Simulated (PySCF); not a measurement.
**CH4S (methanethiol) at CISD/STO-3G**

Aim: the vertical ionisation energy of CH4S (methanethiol) at CISD/STO-3G, from 2 runs. 

Program for the calculation: PySCF 2.14.0.

5 further runs of the same task are left out: 5 set aside as unsound or not needed.

**What was measured.**

From NIST CCCBDB, for the gas: vertical ionisation energy 9.44 eV.

The runs below are set against these values where they give the same quantity.

**1. The system as given**

CH4S has 6 atoms, charge 0, and is taken as a singlet. As SMILES, `CS`. Geometry: relaxed at PBE0-D4/def2-TZVP.

Bond lengths: C1–S2 1.806 Å, C1–H3 1.089 Å, C1–H4 1.090 Å, C1–H5 1.089 Å, S2–H6 1.342 Å. Angles: C1–S2–H6 97.1°, S2–C1–H3 111.5°, S2–C1–H4 106.2°, S2–C1–H5 111.5°, H3–C1–H4 108.6°, H3–C1–H5 110.3°, H4–C1–H5 108.6°.

**2. A single-point energy at CISD/STO-3G**

File calc.py:

```python
from pyscf import gto, ci

mol = gto.M(
    atom='''
C   -0.144730  -0.282510  -0.375110
S    0.565000   0.041950   1.253720
H   -1.183620   0.040360  -0.430010
H   -0.109440  -1.363350  -0.511920
H    0.439040   0.186520  -1.166170
H    0.433740   1.377050   1.229490
''',
    verbose=3,
    basis='sto-3g',
    max_memory=1860,
)

myscf = mol.RHF()
myscf.conv_tol = 1e-10
myscf.kernel()
if not myscf.converged:
    myscf = myscf.newton().run(myscf.mo_coeff, myscf.mo_occ)

cisd = ci.CISD(myscf, frozen=6)
cisd.kernel()
e_tot = cisd.e_tot
print(f'total energy: {e_tot:.8f} hartree')
```

Run with:

```sh
$ OMP_NUM_THREADS=1 python calc.py
```

The program printed:

```text
converged SCF energy = -432.895478818521
E(RCISD) = -432.9989656653852  E_corr = -0.1034868468645085
total energy: -432.99896567 hartree
```

Run time: 0.6 s. Hardware: 1 thread of Arm Neoverse V2, shared host; peak memory 0.12 GiB.

**3. The doublet cation**

File calc.py:

```python
from pyscf import gto, ci

mol = gto.M(
    atom=[
    ('C', (-0.144730, -0.282510, -0.375110)),
    ('S', (0.565000, 0.041950, 1.253720)),
    ('H', (-1.183620, 0.040360, -0.430010)),
    ('H', (-0.109440, -1.363350, -0.511920)),
    ('H', (0.439040, 0.186520, -1.166170)),
    ('H', (0.433740, 1.377050, 1.229490)),
],
    spin=1,
    verbose=3,
    basis='sto-3g',
    max_memory=1860,
    charge=1,
)

mf = mol.UHF()
mf.conv_tol = 1e-10
mf.kernel()
if not mf.converged:
    mf = mf.newton().run(mf.mo_coeff, mf.mo_occ)

cisd = ci.CISD(mf, frozen=6)
cisd.kernel()
energy = cisd.e_tot
print('E(%s) = %.9f' % ('CISD', energy))
```

Run with:

```sh
$ OMP_NUM_THREADS=1 python calc.py
```

The program printed:

```text
converged SCF energy = -432.674206393866  <S^2> = 0.75846401  2S+1 = 2.0084462
E(UCISD) = -432.7760869702833  E_corr = -0.1018805764175842
E(CISD) = -432.776086970
```

It took 0.62 s on 1 thread of Arm Neoverse V2, shared host; peak memory 0.12 GiB.

**4. What came out**

Level: CISD/STO-3G, 6 core orbitals frozen.

```
                                                                  quantity          value
                                                singlet CH4S: total energy  -432.99897 Eh
                        singlet CH4S: dipole moment (Hartree–Fock density)         0.98 D
                         singlet CH4S: HOMO energy (Hartree–Fock orbitals)       -7.05 eV
                         singlet CH4S: LUMO energy (Hartree–Fock orbitals)       12.59 eV
                       singlet CH4S: HOMO–LUMO gap (Hartree–Fock orbitals)       19.64 eV
                 singlet CH4S: correlation energy (6 core orbitals frozen)     -103.5 mEh
                                              doublet cation: total energy  -432.77609 Eh
doublet cation: HOMO energy (Hartree–Fock orbitals) (highest over α and β)      -19.20 eV
 doublet cation: LUMO energy (Hartree–Fock orbitals) (lowest over α and β)       -4.97 eV
               doublet cation: correlation energy (6 core orbitals frozen)     -101.9 mEh
                         doublet cation: ⟨S²⟩ of the reference determinant          0.758
                        vertical ionisation energy (to the doublet cation)       6.065 eV
```

What this shows: Removing an electron at fixed nuclei costs 6.06 eV (140 kcal/mol). The measured vertical value is 9.44 eV (NIST CCCBDB): this level is 3.38 eV (36 %) too low. In a minimal basis such a difference can be off by several eV, whatever the method. Mulliken charges (singlet CH4S) of the mean-field density run from -0.27 on C1 to +0.11 on S2; they depend strongly on the basis. Mulliken charges (doublet cation) of the mean-field density run from -0.26 on C1 to +0.67 on S2.
